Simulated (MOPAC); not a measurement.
MOPAC input (PM6):

```
PM6 FORCE THERMO(298,298) PRECISE LET UHF MS=0.5 GEO-OK AUX(PRECISION=9) THREADS=1
AlCl2

Al   -0.00350549 1    0.71298659 1    0.02472831 1
Cl    1.82918020 1   -0.25977941 1   -0.02025606 1
Cl   -1.82653480 1   -0.27858469 1    0.00158413 1
```

Output:

```
 *******************************************************************************
 **                                                                           **
 **                              MOPAC v23.2.5                                **
 **                                                                           **
 *******************************************************************************
 ** MOPAC's Digital Object Identifier: https://doi.org/10.5281/zenodo.6511958 **
 **                                                                           **
 ** Please cite the open-source release paper for use of this MOPAC version:  **
 ** J. E. Moussa and J. J. P. Stewart (2026)                                  **
 ** MOPAC: An open-source semiempirical molecular orbital program             **
 ** J. Open Source Softw., 11(119), 8025, https://doi.org/10.21105/joss.08025 **
 *******************************************************************************

                              PM6 CALCULATION RESULTS

 *******************************************************************************
 *  PM6        - The PM6 Hamiltonian to be used
 *  GEO-OK     - OVERRIDE INTERATOMIC DISTANCE AND OTHER SAFETY CHECKS
 *  UHF        - UNRESTRICTED HARTREE-FOCK CALCULATION
 *  MS=        - IN MECI, MAGNETIC COMPONENT OF SPIN =  0.5
 *  LET        - OVERRIDE SOME SAFETY CHECKS
 *  PRECISE    - TIGHTER CRITERIA TO BE USED
 *  FORCE      - FORCE CALCULATION SPECIFIED
 *  AUX        - OUTPUT AUXILIARY INFORMATION
 *  THERMO     - THERMODYNAMIC QUANTITIES TO BE CALCULATED
 *******************************************************************************
PM6 FORCE THERMO(298,298) PRECISE LET UHF MS=0.5 GEO-OK AUX(PRECISION=9) THREADS=1
 AlCl2

   ATOM   CHEMICAL          X               Y               Z
  NUMBER   SYMBOL      (ANGSTROMS)     (ANGSTROMS)     (ANGSTROMS)

     1      Al         -0.00350549  *   0.71298659  *   0.02472831  *
     2      Cl          1.82918020  *  -0.25977941  *  -0.02025606  *
     3      Cl         -1.82653480  *  -0.27858469  *   0.00158413  *

          CARTESIAN COORDINATES

    NO.       ATOM           X           Y           Z

     1        Al         -0.0035      0.7130      0.0247
     2        Cl          1.8292     -0.2598     -0.0203
     3        Cl         -1.8265     -0.2786      0.0016

 General Reference for PM6:
 "Optimization of Parameters for Semiempirical Methods V: Modification of NDDO Approximations
 and Application to 70 Elements", J. J. P. Stewart, J. Mol. Mod., 13, 1173-1213 (2007)
 URL: https://link.springer.com/article/10.1007/s00894-007-0233-4

           Empirical Formula: Al Cl2  =     3 atoms

      MOLECULAR POINT GROUP   :   C2v

          UHF CALCULATION, NO. OF ALPHA ELECTRONS =    9
                           NO. OF BETA  ELECTRONS =    8

          HEAT OF FORMATION =     -59.905005 KCALS/MOLE

          CARTESIAN COORDINATE DERIVATIVES

   NUMBER  ATOM         X            Y            Z

     1      Al      0.014840    -0.007122     0.000000
     2      Cl     -0.004663    -0.002940     0.000000
     3      Cl     -0.010178     0.010062     0.000000

 DIPOLE           X         Y         Z       TOTAL
 POINT-CHG.    -1.207    -2.245     0.000     2.549
 HYBRID         0.341     0.635    -0.000     0.721
 SUM           -0.865    -1.610     0.000     1.828

          GRADIENT NORM =   0.02250

          MOLECULAR WEIGHT =   97.89

          ROTATIONAL CONSTANTS IN CM(-1)

          A =    0.89303707   B =    0.07115441   C =    0.06590343

           PRINCIPAL MOMENTS OF INERTIA IN UNITS OF 10**(-40)*GRAM-CM**2

          A =       31.3456   B =      393.4085   C =      424.7541

          ORIENTATION OF MOLECULE IN FORCE CALCULATION

    NO.       ATOM         X         Y         Z

     1         Al      -0.3371   -0.6270    0.0000
     2         Cl       1.7382   -0.6270    0.0000
     3         Cl      -1.4817    1.1042   -0.0000

    FIRST DERIVATIVES WILL BE USED IN THE CALCULATION OF SECOND DERIVATIVES

    FOR POINT-GROUP C2v  THERE ARE   4 UNIQUE SYMMETRY FUNCTIONS.


(To convert to Hartree/Bohr^2, multiply by (10^(-21) x N x a0^2)/(4.184 x 627.51) =  0.0642)

           FORCE MATRIX IN MILLIDYNES/ANGSTROM

                 Al  1      Cl  2      Cl  3
 ------------------------------------------
    Al    1   5.926021
    Cl    2   3.705048   3.886407
    Cl    3   3.703934   0.332757   3.886407

          HEAT OF FORMATION =     -59.905005 KCALS/MOLE

          ZERO POINT ENERGY       2.049 KCAL/MOL

           NORMAL COORDINATE ANALYSIS (Total motion = 1 Angstrom)

   Root No.       1         2         3

                 1 A1      2 A1      1 B2

                 144.3     568.5     720.2

           1   -0.1722    0.1867    0.4725
           2   -0.3204    0.3473   -0.2540
           3    0.0000   -0.0000    0.0000
           4   -0.1867   -0.3027   -0.2318
           5    0.2576   -0.0076    0.0000
           6   -0.0000    0.0000   -0.0000
           7    0.3178    0.1606   -0.1278
           8   -0.0137   -0.2567    0.1933
           9    0.0000    0.0000   -0.0000

           MASS-WEIGHTED COORDINATE ANALYSIS (NORMAL COORDINATES)

   Root No.       1         2         3

                 1 A1      2 A1      1 B2

                 144.3     568.5     720.2

           1   -0.2729    0.2965    0.7214
           2   -0.5076    0.5516   -0.3879
           3    0.0000   -0.0000    0.0000
           4   -0.3392   -0.5511   -0.4056
           5    0.4678   -0.0138    0.0000
           6   -0.0000    0.0000   -0.0000
           7    0.5773    0.2924   -0.2237
           8   -0.0249   -0.4673    0.3384
           9    0.0000    0.0000   -0.0000

          DESCRIPTION OF VIBRATIONS

 VIBRATION          1    1A1         ATOM PAIR     ENERGY CONTRIBUTION    RADIAL
 FREQUENCY           144.28         Al1 -- Cl2         +50.0% (119.2%)      0.5%
 TRANSITION DIPOLE   1.3651         Al1 -- Cl3         +50.0% (119.2%)      0.5%
 TRAVEL (Ang.)       0.2072
 REDUCED MASS       10.8828
 EFFECTIVE MASS     33.6784
 FORCE CONSTANT      0.1335

 VIBRATION          2    2A1         ATOM PAIR     ENERGY CONTRIBUTION    RADIAL
 FREQUENCY           568.53         Al1 -- Cl2         +50.0% ( 75.3%)     69.2%
 TRANSITION DIPOLE   3.6010         Al1 -- Cl3         +50.0% ( 75.3%)     69.2%
 TRAVEL (Ang.)       0.1053
 REDUCED MASS       10.6989
 EFFECTIVE MASS     31.9980
 FORCE CONSTANT      2.0375

 VIBRATION          3    1B2         ATOM PAIR     ENERGY CONTRIBUTION    RADIAL
 FREQUENCY           720.23         Al1 -- Cl3         +50.0% ( 85.4%)     89.4%
 TRANSITION DIPOLE   9.1351         Al1 -- Cl2         +50.0% ( 85.4%)     89.4%
 TRAVEL (Ang.)       0.0816
 REDUCED MASS       14.0646
 EFFECTIVE MASS     29.6420
 FORCE CONSTANT      4.2986

      SYMMETRY NUMBER FOR POINT-GROUP C2v =  2

          SYSTEM IS A GROUND STATE

 AlCl2

          MOLECULE IS NOT LINEAR

          THERE ARE  3 GENUINE VIBRATIONS IN THIS SYSTEM
          THIS THERMODYNAMICS CALCULATION IS LIMITED TO
          MOLECULES WHICH HAVE NO INTERNAL ROTATIONS

                    CALCULATED THERMODYNAMIC PROPERTIES
                                          *
   TEMP. (K)   PARTITION FUNCTION   H.O.F.    ENTHALPY  HEAT CAPACITY ENTROPY
                                   KCAL/MOL   CAL/MOLE    CAL/K/MOL  CAL/K/MOL

 298.00  VIB.     0.2198D+01                   586.9333     3.7978     3.5345
         ROT.     0.4082D+05                   888.2803     2.9808    24.0789
         INT.     0.8972D+05                  1475.2136     6.7786    27.6134
         TRA.     0.9363D+27                  1480.4672     4.9680    39.6521
         TOT.                      -59.905    2955.6808    11.7466    67.2655

   *: NOTE: HEATS OF FORMATION ARE RELATIVE TO THE
            ELEMENTS IN THEIR STANDARD STATE AT 298K
              (=  Standard Enthalpy of Formation).

            Hvib:  Zero-point energy is not included.
                   frequencies of less than zero cm-1 are not included.
            Hrot = (3/2)RT
            Htra = (3/2)RT + pV = (5/2)RT

            Heat capacity is Cp, not Cv

          For more information, see: HTTP://OpenMOPAC.net/Manual/thermochemistry.html

           FORCE CONSTANT IN CARTESIAN COORDINATES (Millidynes/A)

    ATOM   CHEMICAL       X               Y               Z
   NUMBER   SYMBOL  FORCE CONSTANT  FORCE CONSTANT  FORCE CONSTANT

      1      Al        4.768415        2.889130        0.001368
      2      Cl        3.883900        0.096546        0.000188
      3      Cl        1.264422        2.716025        0.000188

 **********************
 *                    *
 * JOB ENDED NORMALLY *
 *                    *
 **********************

 == MOPAC DONE ==
```
